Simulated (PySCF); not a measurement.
## Computed and published core binding energies of `CC(C)(C)C`

Measured values to reproduce (core binding energies): C 1s of C1/C3/C4/C5 290.37 eV [1]; C 1s of C2 290.66 eV [1]. Sources and the comparison follow the method.

Species: C₅H₁₂.
Atom-mapped SMILES: `[CH3:1][C:2]([CH3:3])([CH3:4])[CH3:5]`

Computed, not measured: delta-SCF UKS SCAN, pcX-2 on the ionised atom, pcseg-1 elsewhere, spin-free X2C in PySCF. Vertical ΔSCF values, vacuum level as zero.

```tsv
atom	environment	level	this calculation (eV)	reference (eV)	difference (eV)	source
C1/C3/C4/C5	methyl carbon	C 1s	290.29	290.37	-0.08	[1]
C2	quaternary sp3 carbon	C 1s	290.54	290.66	-0.12	[1]
```

[1] measured, gas; Wang, Chong, Molecules 2025, 30, 2887 (The role of exchange energy in modeling core-electron binding energies of strongly polar bonds) Note: vertical.

Question: How far is it from the measured entries?

Answer: Over the 2 different measured values (2 distinct lines) the mean signed difference is -0.10 eV, the mean unsigned one 0.10 eV and the largest 0.12 eV. The calculation is vertical and has no vibrational structure, and measured positions depend on the energy calibration.

The listed C 1s values span 0.25 eV, from C1/C3/C4/C5 (bonded to C and 3 H) to C2 (bonded to 4 C).

Atoms equivalent by their bonding share one computed value, that of the first of them. Geometry: PBE0-D3(BJ)/def2-SVP; no solvent, vibrations or thermal averaging.

Timing: the PySCF run behind this (17 atoms in its input) needed 18 s (wall time) on one thread (processor not recorded).
